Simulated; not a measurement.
# AlBH (doublet): PBE, r2SCAN, PBE0, B3LYP, BHLYP, wB97X-V over vertical spin and charge gaps and displaced geometries, cc-pVTZ, part 2 of 3

Gaussian basis; cc-pVTZ, all electrons in the functionals.

### Step 13. r2SCAN, displaced geometry v2

in.yaml

```yaml
crystal:
  periodic: [false, false, false]
  atoms:
    - {symbol: B, position_ang: [0.116945, -0.143997, 1.507771]}
    - {symbol: Al, position_ang: [-0.047929, 0.099981, -0.543884]}
    - {symbol: H, position_ang: [0.028691, -1.131912, -1.612883]}
basis:
  gaussian: {orbitals: cc-pVTZ}
magnetization: {spin_polarized: true, initial_magnetization: 1}
hamiltonian: {xc: {name: r2SCAN}}
```

Run with:

```console
> dft run in.yaml --threads 1 --pin off --events-out ev --progress --plain --max-ram 2393MiB
```

The log of the run (excerpt; [...] marks lines left out):

```text
Functional definition: r2SCAN
  name "r2SCAN"
  cite "Furness, Kaplan, Ning, Perdew & Sun, J. Phys. Chem. Lett. 11, 8208 (2020) doi:10.1021/acs.jpclett.0c02405"
  cite "Furness, Kaplan, Ning, Perdew & Sun, J. Phys. Chem. Lett. 11, 9248 (2020) doi:10.1021/acs.jpclett.0c03077"
  parent r2scan
[...]
545 factors; their error is unknown
[...]
mean field -7283.10546639 eV, -267.6491892236 hartree, gradient 8.5e-6 eV, S^2 1.497403; 11 other end points of the search recorded, 0 dependent functions left out
reference -7283.10548095 eV, -267.6491897586 hartree; 10, 9 occupied and 68, 69 virtual orbitals, 545 factors
Total energy: -7283.10548095 eV, -267.6491897586 hartree
```

Run time: 27 s. Hardware: 1 thread of Arm Neoverse V1, shared host.

From the report: ⟨S²⟩ of the determinant 1.497 (pure doublet: 0.75). The determinant of r2SCAN (⟨S²⟩ 1.50) is far from a pure spin state, so its energy mixes those of several spin states; that is harmless only where they are near-degenerate.

From charge 0, doublet: +0.007 eV.

### Step 14. PBE0, charge 0, doublet

in.yaml

```yaml
crystal:
  periodic: [false, false, false]
  atoms:
    - {symbol: B, position_ang: [0.000000, -0.138799, 1.515922]}
    - {symbol: Al, position_ang: [0.000000, 0.096806, -0.547327]}
    - {symbol: H, position_ang: [0.000000, -1.102664, -1.608146]}
basis:
  gaussian: {orbitals: cc-pVTZ}
magnetization: {spin_polarized: true, initial_magnetization: 1}
hamiltonian: {xc: {name: PBE0}}
output: {orbitals: {seedname: orbitals}}
```

Same command.

The log of the run (excerpt; [...] marks lines left out):

```text
Functional definition: PBE0
  name "PBE0"
  cite "Adamo & Barone, J. Chem. Phys. 110, 6158 (1999) doi:10.1063/1.478522"
  cite "Perdew, Burke & Ernzerhof, Phys. Rev. Lett. 77, 3865 (1996) doi:10.1103/PhysRevLett.77.3865"
  parent pbe
[...]
557 factors; their error is unknown
[...]
mean field -7280.05238670 eV, -267.5369906146 hartree, gradient 7.5e-6 eV, S^2 1.427239; 10 other end points of the search recorded, 0 dependent functions left out
reference -7280.05241269 eV, -267.5369915695 hartree; 10, 9 occupied and 68, 69 virtual orbitals, 557 factors
Total energy: -7280.05241269 eV, -267.5369915695 hartree
```

Run time: 12 s. Hardware: 1 thread of Arm Neoverse V1, shared host.

From the report: ⟨S²⟩ of the determinant 1.427 (pure doublet: 0.75). The determinant of PBE0 (⟨S²⟩ 1.43) is far from a pure spin state, so its energy mixes those of several spin states; that is harmless only where they are near-degenerate.

### Step 15. PBE0, charge 0, quartet

in.yaml, as its differences from that of step 14:

```diff
@@ -8,4 +8,4 @@
   gaussian: {orbitals: cc-pVTZ}
-magnetization: {spin_polarized: true, initial_magnetization: 1}
+magnetization: {spin_polarized: true, initial_magnetization: 3}
 hamiltonian: {xc: {name: PBE0}}
-output: {orbitals: {seedname: orbitals}}
+output: {forces: true, orbitals: {seedname: orbitals}}
```

Same command.

The log of the run (excerpt; [...] marks lines left out):

```text
Functional definition: PBE0
  name "PBE0"
  cite "Adamo & Barone, J. Chem. Phys. 110, 6158 (1999) doi:10.1063/1.478522"
  cite "Perdew, Burke & Ernzerhof, Phys. Rev. Lett. 77, 3865 (1996) doi:10.1103/PhysRevLett.77.3865"
  parent pbe
[...]
557 factors; their error is unknown
[...]
mean field -7279.94366542 eV, -267.5329951810 hartree, gradient 3.1e-5 eV, S^2 3.759848; 3 other end points of the search recorded, 0 dependent functions left out
[...]
reference -7279.94369278 eV, -267.5329961867 hartree; 11, 8 occupied and 67, 70 virtual orbitals, 557 factors
Total energy: -7279.94369278 eV, -267.5329961867 hartree
Atom 0 at     0.000000    -0.138799     1.515922 Å, force     0.000000     0.344388    -0.914773 eV/Å
Atom 1 at     0.000000     0.096806    -0.547327 Å, force     0.000000    -0.673343     1.036561 eV/Å
Atom 2 at     0.000000    -1.102664    -1.608146 Å, force    -0.000000     0.328954    -0.121788 eV/Å
Dipole moment:     0.000000     0.087748    -0.272721 e Å
```

Run time: 2.3 s. Hardware: 1 thread of Arm Neoverse V1, shared host.

From the report: ⟨S²⟩ of the determinant 3.760 (pure quartet: 3.75).

From charge 0, doublet: +0.109 eV.

### Step 16. PBE0, charge 1, singlet

in.yaml, as its differences from that of step 15:

```diff
@@ -8,4 +8,5 @@
   gaussian: {orbitals: cc-pVTZ}
-magnetization: {spin_polarized: true, initial_magnetization: 3}
+total_charge: 1
+magnetization: {spin_polarized: true, initial_magnetization: 0}
 hamiltonian: {xc: {name: PBE0}}
-output: {forces: true, orbitals: {seedname: orbitals}}
+output: {orbitals: {seedname: orbitals}}
```

Same command.

The log of the run (excerpt; [...] marks lines left out):

```text
Functional definition: PBE0
  name "PBE0"
  cite "Adamo & Barone, J. Chem. Phys. 110, 6158 (1999) doi:10.1063/1.478522"
  cite "Perdew, Burke & Ernzerhof, Phys. Rev. Lett. 77, 3865 (1996) doi:10.1103/PhysRevLett.77.3865"
  parent pbe
[...]
557 factors; their error is unknown
[...]
mean field -7272.23632026 eV, -267.2497554708 hartree, gradient 7.4e-6 eV, S^2 0.711880; 7 other end points of the search recorded, 0 dependent functions left out
reference -7272.23634976 eV, -267.2497565549 hartree; 9, 9 occupied and 69, 69 virtual orbitals, 557 factors
Total energy: -7272.23634976 eV, -267.2497565549 hartree
```

It took 8.5 s on 1 thread of Arm Neoverse V1, shared host.

From the report: ⟨S²⟩ of the determinant 0.712 (pure singlet: 0.00). The determinant of PBE0 (⟨S²⟩ 0.71) is far from a pure spin state, so its energy mixes those of several spin states; that is harmless only where they are near-degenerate.

From charge 0, doublet: +7.816 eV.

### Step 17. PBE0, charge 1, triplet

in.yaml, as its differences from that of step 16:

```diff
@@ -9,3 +9,3 @@
 total_charge: 1
-magnetization: {spin_polarized: true, initial_magnetization: 0}
+magnetization: {spin_polarized: true, initial_magnetization: 2}
 hamiltonian: {xc: {name: PBE0}}
```

Same command.

The log of the run (excerpt; [...] marks lines left out):

```text
Functional definition: PBE0
  name "PBE0"
  cite "Adamo & Barone, J. Chem. Phys. 110, 6158 (1999) doi:10.1063/1.478522"
  cite "Perdew, Burke & Ernzerhof, Phys. Rev. Lett. 77, 3865 (1996) doi:10.1103/PhysRevLett.77.3865"
  parent pbe
[...]
557 factors; their error is unknown
[...]
mean field -7272.08769078 eV, -267.2442934381 hartree, gradient 6.1e-6 eV, S^2 2.009321; 2 other end points of the search recorded, 0 dependent functions left out
reference -7272.08772169 eV, -267.2442945740 hartree; 10, 8 occupied and 68, 70 virtual orbitals, 557 factors
Total energy: -7272.08772169 eV, -267.2442945740 hartree
```

It took 9.5 s on 1 thread of Arm Neoverse V1, shared host.

From the report: ⟨S²⟩ of the determinant 2.009 (pure triplet: 2.00).

From charge 0, doublet: +7.965 eV.

### Step 18. PBE0, displaced geometry v1

in.yaml

```yaml
crystal:
  periodic: [false, false, false]
  atoms:
    - {symbol: B, position_ang: [-0.000645, -0.128695, 1.525075]}
    - {symbol: Al, position_ang: [-0.001478, 0.090767, -0.549327]}
    - {symbol: H, position_ang: [0.046486, -1.049393, -1.652760]}
basis:
  gaussian: {orbitals: cc-pVTZ}
magnetization: {spin_polarized: true, initial_magnetization: 1}
hamiltonian: {xc: {name: PBE0}}
output: {orbitals: {seedname: orbitals}}
```

The command is unchanged.

The log of the run (excerpt; [...] marks lines left out):

```text
Functional definition: PBE0
  name "PBE0"
  cite "Adamo & Barone, J. Chem. Phys. 110, 6158 (1999) doi:10.1063/1.478522"
  cite "Perdew, Burke & Ernzerhof, Phys. Rev. Lett. 77, 3865 (1996) doi:10.1103/PhysRevLett.77.3865"
  parent pbe
[...]
557 factors; their error is unknown
[...]
mean field -7280.05015447 eV, -267.5369085817 hartree, gradient 9.6e-6 eV, S^2 1.430201; 10 other end points of the search recorded, 0 dependent functions left out
reference -7280.05018027 eV, -267.5369095298 hartree; 10, 9 occupied and 68, 69 virtual orbitals, 557 factors
Total energy: -7280.05018027 eV, -267.5369095298 hartree
```

It took 12 s on 1 thread of Arm Neoverse V1, shared host.

From the report: ⟨S²⟩ of the determinant 1.430 (pure doublet: 0.75). The determinant of PBE0 (⟨S²⟩ 1.43) is far from a pure spin state, so its energy mixes those of several spin states; that is harmless only where they are near-degenerate.

From charge 0, doublet: +0.002 eV.

### Step 19. PBE0, displaced geometry v2

in.yaml

```yaml
crystal:
  periodic: [false, false, false]
  atoms:
    - {symbol: B, position_ang: [0.116945, -0.143997, 1.507771]}
    - {symbol: Al, position_ang: [-0.047929, 0.099981, -0.543884]}
    - {symbol: H, position_ang: [0.028691, -1.131912, -1.612883]}
basis:
  gaussian: {orbitals: cc-pVTZ}
magnetization: {spin_polarized: true, initial_magnetization: 1}
hamiltonian: {xc: {name: PBE0}}
output: {orbitals: {seedname: orbitals}}
```

Same command.

The log of the run (excerpt; [...] marks lines left out):

```text
Functional definition: PBE0
  name "PBE0"
  cite "Adamo & Barone, J. Chem. Phys. 110, 6158 (1999) doi:10.1063/1.478522"
  cite "Perdew, Burke & Ernzerhof, Phys. Rev. Lett. 77, 3865 (1996) doi:10.1103/PhysRevLett.77.3865"
  parent pbe
[...]
557 factors; their error is unknown
[...]
mean field -7280.04714075 eV, -267.5367978292 hartree, gradient 3.2e-6 eV, S^2 1.421711; 10 other end points of the search recorded, 0 dependent functions left out
reference -7280.04716683 eV, -267.5367987879 hartree; 10, 9 occupied and 68, 69 virtual orbitals, 557 factors
Total energy: -7280.04716683 eV, -267.5367987879 hartree
```

Run time: 12 s. Hardware: 1 thread of Arm Neoverse V1, shared host.

From the report: ⟨S²⟩ of the determinant 1.422 (pure doublet: 0.75). The determinant of PBE0 (⟨S²⟩ 1.42) is far from a pure spin state, so its energy mixes those of several spin states; that is harmless only where they are near-degenerate.

From charge 0, doublet: +0.005 eV.

The fields below are evaluated on a grid from the run's orbitals.

Frontier orbitals at PBE0/cc-pVTZ (alpha spin), with the share of their density that lies nearest to each atom:

| orbital | energy (eV) | lies on |
| --- | --- | --- |
| HOMO-1 | -6.82 | B1 66 %; Al2 20 %; H3 14 % |
| HOMO | -5.82 | B1 75 %; Al2 23 % |
| LUMO | -3.23 | B1 56 %; Al2 39 % |

ELF in a plane through or near 3 of the atoms.

Ten even steps from '0' (0.00) to '9' (1.00):
```
0000000000134543210000000000
0000000002468877521000000000
0000000015799999852000000000
0000000015899999863000000000
0000000015799999863000000000
0000000024665568764000000000
0000012444311412675200000000
0000146887207840687322221000
0000489999527661687334554100
0001799999724832795016776300
0003899999982016865727998410
0003899999996226751248998510
0002799999996224663489998410
0001599999995113456789987310
0000148999862001235677775100
0000013677520000123556542000
0000000122100000011233210000
0000000000000000000011000000
0000000000000000000000000000
0000000000000000000000000000
```
The map spans 8.7 Å across and 6.3 Å up, centred on the molecule. Atoms in the plane (x, y in Å): B1 (1.7, -0.2), Al2 (-0.2, 0.6), H3 (-1.5, -0.3).

On the surface of density 0.002 e/bohr³ the electrostatic potential runs from -0.44 V near B1 to 1.92 V near Al2.

The spin density lies nearest to B1 65 %; Al2 32 % (beta excess).

### Step 20. B3LYP, charge 0, doublet

in.yaml

```yaml
crystal:
  periodic: [false, false, false]
  atoms:
    - {symbol: B, position_ang: [0.000000, -0.138799, 1.515922]}
    - {symbol: Al, position_ang: [0.000000, 0.096806, -0.547327]}
    - {symbol: H, position_ang: [0.000000, -1.102664, -1.608146]}
basis:
  gaussian: {orbitals: cc-pVTZ}
magnetization: {spin_polarized: true, initial_magnetization: 1}
hamiltonian: {xc: {name: B3LYP}}
```

Same command.

The log of the run (excerpt; [...] marks lines left out):

```text
Functional definition: B3LYP
  name "B3LYP"
  cite "Stephens, Devlin, Chabalowski & Frisch, J. Phys. Chem. 98, 11623 (1994) doi:10.1021/j100096a001"
  cite "Becke, Phys. Rev. A 38, 3098 (1988) doi:10.1103/PhysRevA.38.3098"
  cite "Lee, Yang & Parr, Phys. Rev. B 37, 785 (1988) doi:10.1103/PhysRevB.37.785"
  cite "Vosko, Wilk & Nusair, Can. J. Phys. 58, 1200 (1980) doi:10.1139/p80-159"
[...]
557 factors; their error is unknown
[...]
mean field -7284.92447176 eV, -267.7160364382 hartree, gradient 5.9e-6 eV, S^2 1.291033; 9 other end points of the search recorded, 0 dependent functions left out
reference -7284.92466698 eV, -267.7160436123 hartree; 10, 9 occupied and 68, 69 virtual orbitals, 557 factors
Total energy: -7284.92466698 eV, -267.7160436123 hartree
```

Wall time 9.5 s (1 thread of Arm Neoverse V1, shared host).

From the report: ⟨S²⟩ of the determinant 1.291 (pure doublet: 0.75). The determinant of B3LYP (⟨S²⟩ 1.29) is far from a pure spin state, so its energy mixes those of several spin states; that is harmless only where they are near-degenerate.

### Step 21. B3LYP, charge 0, quartet

in.yaml, as its differences from that of step 20:

```diff
@@ -8,3 +8,3 @@
   gaussian: {orbitals: cc-pVTZ}
-magnetization: {spin_polarized: true, initial_magnetization: 1}
+magnetization: {spin_polarized: true, initial_magnetization: 3}
 hamiltonian: {xc: {name: B3LYP}}
```

Same command.

The log of the run (excerpt; [...] marks lines left out):

```text
Functional definition: B3LYP
  name "B3LYP"
  cite "Stephens, Devlin, Chabalowski & Frisch, J. Phys. Chem. 98, 11623 (1994) doi:10.1021/j100096a001"
  cite "Becke, Phys. Rev. A 38, 3098 (1988) doi:10.1103/PhysRevA.38.3098"
  cite "Lee, Yang & Parr, Phys. Rev. B 37, 785 (1988) doi:10.1103/PhysRevB.37.785"
  cite "Vosko, Wilk & Nusair, Can. J. Phys. 58, 1200 (1980) doi:10.1139/p80-159"
[...]
557 factors; their error is unknown
[...]
mean field -7284.67216517 eV, -267.7067643420 hartree, gradient 4.0e-5 eV, S^2 3.756608; 3 other end points of the search recorded, 0 dependent functions left out
reference -7284.67235924 eV, -267.7067714736 hartree; 11, 8 occupied and 67, 70 virtual orbitals, 557 factors
Total energy: -7284.67235924 eV, -267.7067714736 hartree
```

It took 2 s on 1 thread of Arm Neoverse V1, shared host.

From the report: ⟨S²⟩ of the determinant 3.757 (pure quartet: 3.75).

From charge 0, doublet: +0.252 eV.

### Step 22. B3LYP, charge 1, singlet

in.yaml, as its differences from that of step 21:

```diff
@@ -8,3 +8,4 @@
   gaussian: {orbitals: cc-pVTZ}
-magnetization: {spin_polarized: true, initial_magnetization: 3}
+total_charge: 1
+magnetization: {spin_polarized: true, initial_magnetization: 0}
 hamiltonian: {xc: {name: B3LYP}}
```

The command is unchanged.

The log of the run (excerpt; [...] marks lines left out):

```text
Functional definition: B3LYP
  name "B3LYP"
  cite "Stephens, Devlin, Chabalowski & Frisch, J. Phys. Chem. 98, 11623 (1994) doi:10.1021/j100096a001"
  cite "Becke, Phys. Rev. A 38, 3098 (1988) doi:10.1103/PhysRevA.38.3098"
  cite "Lee, Yang & Parr, Phys. Rev. B 37, 785 (1988) doi:10.1103/PhysRevB.37.785"
  cite "Vosko, Wilk & Nusair, Can. J. Phys. 58, 1200 (1980) doi:10.1139/p80-159"
[...]
557 factors; their error is unknown
[...]
mean field -7277.16629964 eV, -267.4309288712 hartree, gradient 8.4e-6 eV, S^2 0.616825; 7 other end points of the search recorded, 0 dependent functions left out
reference -7277.16651125 eV, -267.4309366479 hartree; 9, 9 occupied and 69, 69 virtual orbitals, 557 factors
Total energy: -7277.16651125 eV, -267.4309366479 hartree
```

It took 9.5 s on 1 thread of Arm Neoverse V1, shared host.

From the report: ⟨S²⟩ of the determinant 0.617 (pure singlet: 0.00). The determinant of B3LYP (⟨S²⟩ 0.62) is far from a pure spin state, so its energy mixes those of several spin states; that is harmless only where they are near-degenerate.

From charge 0, doublet: +7.758 eV.

(Part 2 of 3 ends here.)
